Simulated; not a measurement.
We consider rock-salt BaO, described by r²SCAN (PAW).

Numerical settings: plane-wave cutoff 560 eV, 10×10×10 k mesh, Fermi–Dirac smearing 0.01 eV, scalar-relativistic PAW data made under PBE.

Energies at three volumes about the minimum:

```tsv
V (Å³/atom)	E − E_lowest (meV/atom)
20.873	2.09
21.299	0.00
21.725	1.94
```

Question: Fit a parabola by hand: where is the minimum, what lattice constant follows, and what is the bulk modulus?

Answer: Slopes: (0.00 − 2.09)/(21.299 − 20.873) = -4.906 and (1.94 − 0.00)/(21.725 − 21.299) = 4.554 meV/Å³. Curvature E″ = 2 × (4.554 − (-4.906))/(21.725 − 20.873) = 22.207 meV/Å⁶. From the middle of the first interval, the slope vanishes at V0 = 21.0860 − (-4.906)/22.207 = 21.307 Å³/atom. B = V0 E″ = 21.307 × 22.207 meV/Å³ × 0.1602 GPa per meV/Å³ = 75.8 GPa. With 8 atoms in the cube, a = (8 × 21.307)^(1/3) = 5.545 Å. The full Birch–Murnaghan fit to all volumes gives V0 = 21.300 Å³/atom and B0 = 75.8 GPa.

Measured, for comparison: bulk modulus 74.1 GPa, lattice constant a 5.54 Å (300 K, no zero-point or thermal correction; as tabulated in Santana et al. (2016), arXiv:1608.06321). Computed (rounded) less measured: bulk modulus +2 %. A static lattice is as a rule a little smaller and stiffer than an uncorrected measurement, which narrows the difference in the bulk modulus and would widen misses of the other sign.
